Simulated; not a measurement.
A calculation on anthracene C14H10 returned equilibrium volume per atom 8.63 Å³/atom, formation enthalpy -0.007 eV/atom (from graphite and H2 gas; static lattice at 0 K, without the zero-point and thermal terms, which can change its sign).

For reference: equilibrium volume per atom 9.51 Å³/atom (measured, temperature not stated, no zero-point or thermal correction, from a published cell, temperature and pressure not stated; as tabulated in Pia et al. (2024), arXiv:2402.13059).

Which level of theory produced these numbers?
A. LDA
B. PBE
C. r²SCAN
D. PBEsol

A, LDA

The others give: PBE 12.67 Å³/atom, -0.006 eV/atom; PBEsol 10.59 Å³/atom, 0.006 eV/atom; r²SCAN 9.97 Å³/atom, 0.003 eV/atom.

Unless a cell is named, each level is at its own relaxed cell.

Caveats: the cell comes from a level without a dispersion term, which matters for the spacing of layers, chains or molecules (PBE, PBEsol, r²SCAN, LDA). The program's density-functional and Hartree–Fock values are scalar-relativistic unless marked +SOC, with PAW data made under PBE.
